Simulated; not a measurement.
**SiH (doublet): trial inputs and their diagnosis**

3 inputs are run for SiH (doublet) as typed; the log has to tell whether the result can be used and what must change.

Method: the settings change from run to run; program: unnamed code, Gaussian basis.

14 further runs of the same task are left out: 6 that didn't finish, 8 set aside as unsound or not needed.

## 1. The geometry

The geometry is a PBE0/def2-TZVPD stationary point (not a proven minimum) of the parent state, kept for this charge and spin.

2 atoms, charge 0, spin multiplicity 2.

Atoms are counted from 1 here; the program's logs count them from 0.

Bond lengths: Si1–H2 1.559 Å.

As a file:

```tsv
atom	x (Å)	y (Å)	z (Å)
Si1	0.0000	0.0000	0.0000
H2	0.0000	0.0000	1.5594
```

## 2. Attempt 1

in.yaml reads:

```yaml
crystal:
  periodic: [false, false, false]
  atoms:
    - {symbol: Si, position_ang: [0.000000, 0.000000, 0.000000]}
    - {symbol: H, position_ang: [0.000000, 0.000000, 1.559400]}
basis:
  gaussian: {orbitals: aug-cc-pVDZ}
magnetization: {spin_polarized: false, initial_magnetization: 1}
correlation: {method: mp2, frozen_orbitals: {Si: 0}}
accuracy: high
```

Launch:

```sh
> dft run in.yaml --threads 1 --pin off --events-out ev --progress --plain --max-ram 2393MiB
```

Standard output:

```text
Functional definition: HF
  name "HF"
  cite "Fock, Z. Phys. 61, 126 (1930) doi:10.1007/BF01340294"
  parent pbe
  exchange = exact_x
  correlation = 0
Error: "frozen_orbitals" has no count for H
```

It took 0.13 s on 1 thread of AMD EPYC, shared host.

Diagnosis: The run was refused. The frozen-orbital counts are incomplete or too large. Fix: leave frozen_orbitals out, or give each element a count that its core has.

## 3. Attempt 2

in.yaml reads:

```yaml
crystal:
  periodic: [false, false, false]
  atoms:
    - {symbol: Si, position_ang: [0.000000, 0.000000, 0.000000]}
    - {symbol: H, position_ang: [0.000000, 0.000000, 1.559400]}
basis:
  gaussian: {orbitals: def2-mTZVP}
magnetization: {spin_polarized: false, initial_magnetization: 1}
correlation: {method: fic_mrcisd_q, electrons: outside_noble_gas, active_space: {window: {electrons: 3, orbitals: 3}, states: [{multiplicity: 2, irrep: E1u, weights: [1]}]}}
scf: {omitted_lower_state_checks: [cluster_reference]}
```

The command is unchanged.

Standard output:

```text
Functional definition: HF
  name "HF"
  cite "Fock, Z. Phys. 61, 126 (1930) doi:10.1007/BF01340294"
  parent pbe
  exchange = exact_x
  correlation = 0
these checks for a lower state are left out or cut short: cluster_reference
355 factors; integrals over basis functions are off by at most 7.8e-8 eV
mean field evaluation 1: about -7875.3213 eV, gradient 5.8e0 eV
mean field evaluation 2: about -7875.3214 eV, gradient 5.8e0 eV
mean field evaluation 4: about -7875.5991 eV, gradient 4.5e-1 eV
mean field evaluation 8: about -7875.6005 eV, gradient 6.3e-7 eV
mean field evaluation 16: about -7875.6008 eV, gradient 1.6e-1 eV
mean field -7875.60045313 eV, -289.4229783787 hartree, gradient 5.0e-6 eV, S^2 0.750000; 2 other end points of the search recorded, 0 dependent functions left out
reference -7875.60045313 eV, -289.4229783787 hartree; 8, 7 occupied and 17, 18 virtual orbitals, 355 factors
Error: the irrep E1u is not accepted for these orbitals, which take A1, B1, B2, A2, or 1 to 4
```

Run time: 0.81 s. Hardware: 1 thread of AMD EPYC, shared host.

**Diagnosis.** The run stopped with an error. The symmetry label isn't in the molecule's group. Cure: name an irrep that the log lists.

## 4. Attempt 3

in.yaml reads:

```yaml
crystal:
  periodic: [false, false, false]
  atoms:
    - {symbol: Si, position_ang: [0.050000, 0.000000, 1.609400]}
    - {symbol: H, position_ang: [0.000000, 0.000000, 1.559400]}
basis:
  gaussian: {orbitals: def2-mTZVP}
magnetization: {spin_polarized: false, initial_magnetization: 1}
correlation: {active_space: {window: {electrons: 3, orbitals: 3}, fixed_orbitals: true}}
accuracy: high
scf: {lower_state_search: off}
output: {forces: true}
```

Same command.

Standard output:

```text
Functional definition: HF
  name "HF"
  cite "Fock, Z. Phys. 61, 126 (1930) doi:10.1007/BF01340294"
  parent pbe
  exchange = exact_x
  correlation = 0
these checks for a lower state are left out or cut short: starts, cluster_reference, orbital_swaps, neighbouring_geometries, increment
307 factors; integrals over basis functions are off by at most 3.6e-9 eV
mean field evaluation 1: about -5983.3243 eV, gradient 9.6e0 eV
mean field evaluation 2: about -5983.3298 eV, gradient 9.5e0 eV
mean field evaluation 4: about -5983.4944 eV, gradient 2.3e-1 eV
mean field evaluation 8: about -5983.4947 eV, gradient 9.6e-8 eV
mean field -5983.49468128 eV, -219.8893737787 hartree, gradient 6.7e-8 eV, S^2 0.750000; 0 other end points of the search recorded, 0 dependent functions left out
reference -5983.49468128 eV, -219.8893737787 hartree; 8, 7 occupied and 17, 18 virtual orbitals, 307 factors
state -5983.65841443 eV, -219.8953908611 hartree
the calculation of the forces begins
Total energy: -5983.65841443 eV, -219.8953908611 hartree
Atom 0 at     0.050000     0.000000     1.609400 Å, force 25310.743628     0.000000 25310.743628 eV/Å
Atom 1 at     0.000000     0.000000     1.559400 Å, force -25310.743628    -0.000000 -25310.743628 eV/Å
Dipole moment:    -0.082978     0.000000    -0.082978 e Å
Checks for a lower state left out: starts, cluster_reference, orbital_swaps, neighbouring_geometries, increment
```

It took 1.6 s on 1 thread of AMD EPYC, shared host.

What is wrong: The run converged, which proves nothing about the input. One atom lies on top of another. The shortest distance is 0.07 Å, against 1.56 Å in the geometry of step 1. Its energy belongs to another geometry. To mend it, restore its position.

## 5. Summary

```tsv
attempt	level	ended	cause	time
1	MP2 on ROHF/aug-cc-pVDZ	refused	the frozen-orbital counts are incomplete or too large	0.13 s
2	MRCISD+Q(3,3)/def2-mTZVP	stopped by an error	the symmetry label isn't in the molecule's group	0.81 s
3	CASCI(3,3)/def2-mTZVP	converged	one atom lies on top of another	1.6 s
```

1 refused, 1 stopped by an error, 1 converged. The input that converges on a wrong geometry or spin is the dangerous one: no error points at it, so geometry and ⟨S²⟩ have to be checked.
